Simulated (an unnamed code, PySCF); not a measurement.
System: methanethiol, CH4S, net charge 0, singlet state. SMILES: CS
Geometry from a B3LYP-D3(BJ)/def2-TZVP (unnamed code) optimisation:
```
C
H 1 1.0879
H 1 1.0879 2 110.33
H 1 1.0886 2 108.79 3 -119.26
S 1 1.8231 2 111.32 4 -116.63
H 5 1.3429 1 97.06 2 -61.78
```
Charge 0, spin multiplicity 1.

Wanted: enthalpy of formation at 298 K, in kcal/mol. Set-up: spin-orbit terms left out; 6-31G* and kin with 6d, 5d where marked; no dispersion term unless named; frozen cores in correlated levels; non-relativistic; UHF or UKS for open shells. First-principles rows: single points at B3LYP-D3(BJ) geometries (unnamed code), with unscaled harmonic terms from B3LYP/6-31G* at its own minima, enthalpies of formation by atomisation with measured atoms.

| species | coefficient | E at MP2/6-31G* (unnamed code), Eh | E at M06-2X/def2-TZVPD (PySCF), Eh | H(298 K) - E, kcal/mol |
|---|---|---|---|---|
| CS (CH4S) | +1 | -437.95262 | -438.68344 | 31.95 |
| C atom | -1 | -37.73297 | -37.84258 | - |
| H atom | -4 | -0.49823 | -0.49815 | - |
| S atom | -1 | -397.55338 | -398.09479 | - |

The atoms take no thermal term, since their enthalpies of formation at 0 K are used: the result is the sum of coefficient times E, plus the molecule's thermal term, plus number times (enthalpy of formation minus H(298) - H(0)) over the atoms. Measured values of the atoms (G2/97 table in ASE), kcal/mol:

```csv
atom,number,enthalpy of formation of the gas at 0 K,H(298) - H(0) of the element's standard state
C,1,169.98,0.25
H,4,51.63,1.01
S,1,65.66,1.05
```

Measured values: G2/97 table in ASE (Curtiss et al.); they hold spin-orbit and core effects, anharmonicity.  Value to compare with, the measured value: -5.5 kcal/mol. 1 Eh = 627.5095 kcal/mol.

Q: Work the quantity out at each level, and compare with the measured value.

A: 
- MP2/6-31G*: the sum of coefficient times E is -0.67335 Eh, or -422.53 kcal/mol; the thermal terms add 31.95; the atoms' measured terms add 436.82. Result: 46.2 kcal/mol. Its error against the measured value is 51.7 kcal/mol.
- M06-2X/def2-TZVPD: the sum of coefficient times E is -0.75347 Eh, or -472.81 kcal/mol; the thermal terms add 31.95; the atoms' measured terms add 436.82. Result: -4.0 kcal/mol. Its error against the measured value is 1.5 kcal/mol.
